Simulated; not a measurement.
In DFT-PBE with PAW potentials, Zr in the hcp (Mg type) structure (P6_3/mmc) relaxes to a = 3.232 Å, c = 5.171 Å. Zr has 12 nearest neighbours from 3.19 Å (anticuboctahedral).

Electronic character: metallic (no gap). Gap from PBE with spin–orbit coupling: none (metallic).

The bulk modulus is 93.1 GPa.

Measured, for comparison: V (Å³/atom) 23.18 [static lattice; 0 K; as given in K. Lejaeghere, V. Van Speybroeck, G. Van Oost et al., Critical reviews in solid state and materials sciences (2013), arXiv:1204.2733] against 23.39; B₀ (GPa) 95.9 [static lattice; 0 K; sources disagree; as given in Vázquez-Parga, Fernández-Martínez, Viñes, J. Chem. Theory Comput. (2023), doi:10.1021/acs.jctc.3c00612] against 93.1. The calculation is for a static lattice.

The cell was relaxed with PBE under the symmetry of its start. The run is not spin-polarised. Axis ratios of metals converge slowly with the k-mesh, so a and c are less sure than the volume. Scalar-relativistic: spin–orbit coupling is off unless named, which matters more the heavier the elements.

Potentials: the earlier of the program's two PAW sets.
